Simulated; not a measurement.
# AlSiH₃ (triplet): correlated methods under varied settings at distance Al1–H4 along a hydrogen transfer = 1.827 Å

What do other methods and options give for AlSiH₃ (triplet) at this geometry, and how long do they take?

Method: the settings change from run to run; program: unnamed code, Gaussian basis.

16 further runs of the same task are left out: 7 for a known fault of the program, 2 for a mislabelled method, 6 that didn't finish, 1 set aside as unsound or not needed.

## (1) What is computed

The geometry derives from fragments relaxed apart (PBE0/def2-TZVP) and kept rigid, so it is no stationary point. A hydrogen atom is moved between rigid fragments.

5 atoms, charge 0, spin multiplicity 3.

Atoms are counted from 1 here; the program's logs count them from 0.

Bond lengths: Al1–H2 1.586 Å, Al1–H3 1.586 Å, Al1–H4 1.827 Å. Angles: H2–Al1–H3 120.0°, H2–Al1–H4 120.0°, H3–Al1–H4 120.0°.

Geometry (Å):

```xyz
5
AlH3Si
Al   -1.87523    0.00000    0.00000
H    -2.66816    1.37338    0.00000
H    -2.66816   -1.37338    0.00000
H    -0.04823    0.00000    0.00000
Si    1.99477    0.00000    0.00000
```

## (2) HF/cc-pVDZ

in.yaml

```yaml
crystal:
  periodic: [false, false, false]
  atoms:
    - {symbol: Al, position_ang: [-1.875234, 0.000000, 0.000000]}
    - {symbol: H, position_ang: [-2.668158, 1.373384, 0.000000]}
    - {symbol: H, position_ang: [-2.668158, -1.373384, 0.000000]}
    - {symbol: H, position_ang: [-0.048234, 0.000000, 0.000000]}
    - {symbol: Si, position_ang: [1.994766, 0.000000, 0.000000]}
basis:
  gaussian: {orbitals: cc-pVDZ}
magnetization: {spin_polarized: false, initial_magnetization: 2}
hamiltonian: {xc: hf}
accuracy: high
output: {orbitals: {seedname: orbitals}}
```

Command:

```console
$ dft run in.yaml --threads 1 --pin off --events-out ev --progress --plain --max-ram 2393MiB
```

The program printed:

```text
Functional definition: HF
  name "HF"
  cite "Fock, Z. Phys. 61, 126 (1930) doi:10.1007/BF01340294"
  parent pbe
  exchange = exact_x
  correlation = 0
1055 factors; integrals over basis functions are off by at most 3.5e-9 eV
mean field evaluation 1: about -14488.4009 eV, gradient 9.5e0 eV
mean field evaluation 2: about -14488.4038 eV, gradient 9.5e0 eV
mean field evaluation 4: about -14489.3355 eV, gradient 6.2e-1 eV
mean field evaluation 8: about -14489.3433 eV, gradient 2.6e-3 eV
mean field evaluation 16: about -14489.3433 eV, gradient 1.7e-8 eV
mean field evaluation 32: about -14488.7723 eV, gradient 6.0e0 eV
mean field evaluation 64: about -14489.2747 eV, gradient 2.6e0 eV
mean field -14489.34330813 eV, -532.4735453441 hartree, gradient 1.7e-8 eV, S^2 2.000000; 3 other end points of the search recorded, 0 dependent functions left out
reference -14489.34330813 eV, -532.4735453441 hartree; 16, 14 occupied and 35, 37 virtual orbitals, 1055 factors
Total energy: -14489.34330813 eV, -532.4735453441 hartree
```

Wall time 2.3 s (1 thread of Intel Xeon Platinum 8488C, shared host).

## (3) BCCD on ROHF/cc-pVDZ

Edit in.yaml of step 2 so:

```diff
@@ -11,4 +11,2 @@
 magnetization: {spin_polarized: false, initial_magnetization: 2}
-hamiltonian: {xc: hf}
-accuracy: high
-output: {orbitals: {seedname: orbitals}}
+correlation: {method: bccd, electrons: outside_noble_gas}
```

Launched as before.

The program printed (excerpt; [...] marks lines left out):

```text
Functional definition: HF
  name "HF"
  cite "Fock, Z. Phys. 61, 126 (1930) doi:10.1007/BF01340294"
  parent pbe
[...]
494 factors; integrals over basis functions are off by at most 1.9e-3 eV
[...]
mean field -14489.34325577 eV, -532.4735434201 hartree, gradient 2.6e-6 eV, S^2 2.000000; 15 other end points of the search recorded, 0 dependent functions left out
[...]
determinant -14489.34325577 eV, -532.4735434201 hartree, with singles and doubles -14494.09185560 eV, -532.6480512451 hartree
determinant -14488.39594312 eV, -532.4387303221 hartree, with singles and doubles -14493.27341867 eV, -532.6179742424 hartree
determinant -14488.37460804 eV, -532.4379462726 hartree, with singles and doubles -14493.25162919 eV, -532.6171734940 hartree
determinant -14486.70227514 eV, -532.3764891718 hartree, with singles and doubles -14491.72713497 eV, -532.5611493645 hartree
determinant -14486.58691206 eV, -532.3722496570 hartree, with singles and doubles -14491.66239840 eV, -532.5587703395 hartree
10 core orbitals not correlated: weight in the atoms' cores, before any rotation towards them, 1.000 or more for the frozen orbitals, at most 0.000 for the correlated occupied ones
reference -14489.34325577 eV, -532.4735434201 hartree; 6, 4 occupied and 35, 37 virtual orbitals, 494 factors
second order -3.54121479 eV of doubles, -0.06649637 eV of singles
cycle   1  -4.74924614 eV  change   -6.5e-4 eV  update   2.8e-3
[...]
cycle   8  -4.74639539 eV  change   -4.5e-6 eV  update   9.6e-6
Total energy: -14494.08965116 eV, -532.6479702332 hartree
```

It took 7.5 s on 1 thread of Intel Xeon Platinum 8488C, shared host.

From the report: correlation -4.7464 eV; largest double amplitude 0.06.

## (4) CCSD/6-31G*

Edit in.yaml of step 3 so:

```diff
@@ -9,4 +9,5 @@
 basis:
-  gaussian: {orbitals: cc-pVDZ}
-magnetization: {spin_polarized: false, initial_magnetization: 2}
-correlation: {method: bccd, electrons: outside_noble_gas}
+  gaussian: {orbitals: "6-31G*"}
+magnetization: {spin_polarized: true, initial_magnetization: 2}
+hamiltonian: {xc: {name: r2SCAN}}
+correlation: {method: ccsd, electrons: all}
```

Same command.

The program printed (excerpt; [...] marks lines left out):

```text
Functional definition: r2SCAN
  name "r2SCAN"
  cite "Furness, Kaplan, Ning, Perdew & Sun, J. Phys. Chem. Lett. 11, 8208 (2020) doi:10.1021/acs.jpclett.0c02405"
  cite "Furness, Kaplan, Ning, Perdew & Sun, J. Phys. Chem. Lett. 11, 9248 (2020) doi:10.1021/acs.jpclett.0c03077"
  parent r2scan
[...]
426 factors; integrals over basis functions are off by at most 6.8e-4 eV
[...]
mean field -14516.64023031 eV, -533.4766887318 hartree, gradient 1.4e-6 eV, S^2 2.008570; 14 other end points of the search recorded, 0 dependent functions left out
reference -14488.18351789 eV, -532.4309238388 hartree; 16, 14 occupied and 28, 30 virtual orbitals, 426 factors
second order -3.44332033 eV of doubles, -0.27383060 eV of singles
cycle   1  -4.21952015 eV  change   -5.0e-1 eV  update   6.5e-2
[...]
cycle  10  -4.48529727 eV  change    2.4e-5 eV  update   3.4e-5
Total energy: -14492.66881516 eV, -532.5957554733 hartree
```

Wall time 21 s (1 thread of Intel Xeon Platinum 8488C, shared host).

From the report: ⟨S²⟩ of the determinant 2.009 (pure triplet: 2.00); correlation -4.4853 eV; T1 0.016; largest double amplitude 0.06. The orbitals are Kohn-Sham ones, so correlation energy and T1 don't compare with those on Hartree-Fock orbitals.

## (5) All runs side by side

Where basis and cores are those of an earlier UCCSDT(Q)/cc-pVDZ run (-14494.2163 eV), and the state is the same kind, the miss against it is given.

```tsv
level	correlated	functions	energy (eV)	from UCCSDT(Q) (meV)	time
HF/cc-pVDZ		51	-14489.3433	4873.0	2.3 s
BCCD on ROHF/cc-pVDZ	outside noble gas	51	-14494.0897	126.7	7.5 s
CCSD/6-31G* (on r2SCAN orbitals)	all	44	-14492.6688		21 s
```

## (6) Outcome

| quantity | value |
| --- | --- |
| runs | 3 |
| quickest | HF/cc-pVDZ, 2.3 s |
| slowest | CCSD/6-31G* (on r2SCAN orbitals), 21 s |

In words: Total energies in different bases, with other cores or another treatment of relativity can't be set against each other. CCSD/6-31G* (on r2SCAN orbitals) took 9 times as long as HF/cc-pVDZ; the jobs differ in more than the method. Hartree-Fock, CASSCF and CASCI lack dynamic correlation by design.
